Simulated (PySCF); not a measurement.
**HNO (nitroxyl) at BLYP/def2-TZVPPD**

What is the energy change on altering one bond length of HNO (nitroxyl) at BLYP/def2-TZVPPD? The job is set up through a Python script.

The calculation is run with PySCF 2.14.0.

2 further runs of the same task are left out: 2 set aside as unsound or not needed.

**Measured values to compare with.**

From NIST CCCBDB, for the gas: dipole moment 1.67 D.

The results are compared with them further down.

### 1 The system as given

HNO: 3 atoms, total charge 0, spin state singlet. SMILES: `N=O`. The shape is that of a PBE0-D4/def2-TZVP optimisation.

Bond lengths: N1–O2 1.190 Å, N1–H3 1.063 Å. Angles: O2–N1–H3 108.9°.

### 2 A single-point energy at BLYP/def2-TZVPPD

Input file run.py:

```python
from pyscf import gto, dft

molecule = gto.Mole()
molecule.atom = '''
N     -0.536115     0.591087    -0.221400
O      1.427310     0.750599     0.862660
H     -0.891195    -1.341668    -0.641279
'''
molecule.basis = 'def2-tzvppd'
molecule.verbose = 3
molecule.max_memory = 1860
molecule.unit = 'bohr'
molecule.build()

calc0 = dft.RKS(molecule, xc='blyp')
calc0.grids.level = 5
calc0.conv_tol = 1e-10
calc0.kernel()
if not calc0.converged:
    calc0 = calc0.newton().run(calc0.mo_coeff, calc0.mo_occ)

e_tot = calc0.e_tot
print('E = %.10f Eh' % e_tot)
```

Started as:

```
$ OMP_NUM_THREADS=1 python run.py
```

The program printed:

```text
converged SCF energy = -130.519396820229
E = -130.5193968202 Eh
```

It took 6.6 s on 1 thread of Arm Neoverse V1, shared host; peak memory 0.44 GiB.

### 3 The distorted shape

Input file calc.py:

```python
from pyscf import gto, dft

molecule = gto.M(
    atom='N -0.227324 0.619652 -0.050496; O 0.811676 0.704062 0.523164; H -0.471600 -0.709980 -0.339350',
    verbose=3,
    basis='def2-tzvppd',
    max_memory=1860,
)

mf = dft.RKS(molecule, xc='blyp')
mf.conv_tol = 1e-10
mf.grids.level = 5
mf.kernel()
if not mf.converged:
    mf = mf.newton().run(mf.mo_coeff, mf.mo_occ)

e_tot = mf.e_tot
print('Final energy', e_tot)
```

Started as:

```
$ OMP_NUM_THREADS=1 python calc.py
```

The program printed:

```text
converged SCF energy = -130.500832965843
Final energy -130.50083296584327
```

It took 6.6 s on 1 thread of Arm Neoverse V1, shared host; peak memory 0.44 GiB.

### 4 What came out

Level: BLYP/def2-TZVPPD.

| quantity | value |
| --- | --- |
| first shape: total energy | -130.51940 Eh |
| first shape: dipole moment | 1.50 D |
| first shape: HOMO energy | -5.43 eV |
| first shape: LUMO energy | -4.19 eV |
| first shape: HOMO–LUMO gap | 1.24 eV |
| distorted shape: total energy | -130.50083 Eh |
| distorted shape: dipole moment | 0.53 D |
| distorted shape: HOMO energy | -5.80 eV |
| distorted shape: LUMO energy | -4.43 eV |
| distorted shape: HOMO–LUMO gap | 1.37 eV |
| energy change with the N1–H3 bond stretched from 1.063 to 1.382 Å | 0.505 eV |

What this shows: With the N1–H3 bond stretched from 1.063 to 1.382 Å the energy rises by 0.51 eV (11.6 kcal/mol). The first shape isn't relaxed at this level, so the change isn't measured from a minimum. Mulliken charges (first shape) run from -0.18 on O2 to +0.16 on H3; in a basis this large or diffuse they mean little. Experiment gives 1.67 D for the dipole moment (NIST CCCBDB), so the computed value is 0.17 D (10 %) too low.
